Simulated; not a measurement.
With PBEsol in a plane-wave PAW code, Ni in the fcc (Cu type) structure (Fm-3m) relaxes to a = 3.464 Å. Ni has 12 nearest neighbours from 2.45 Å (cuboctahedral).

Electronic character: metallic (no gap). The magnetic state found is ferromagnetic. The net moment is 0.63 μB per atom.

Measured, for comparison: a (Å) 3.508 [static lattice; 0 K; as given in Daniel Mejia-Rodriguez, S. B. Trickey, Physical review. B. (2018), arXiv:1807.09216] against 3.464. The calculation is for a static lattice.

The PBEsol relaxation kept the symmetry of its start. Spin order of the final state: ferromagnetic, chosen from 3 collinear starts compared on coarse meshes (ties went to the first, and starts can fall back to one state), not a proven ground state. Textbook magnetic order: ferromagnetic.

Potentials: the earlier of the program's two PAW sets. The files were generated under PBE; for other functionals the program regenerates the frozen cores, and for LDA and PBEsol the local potential too.
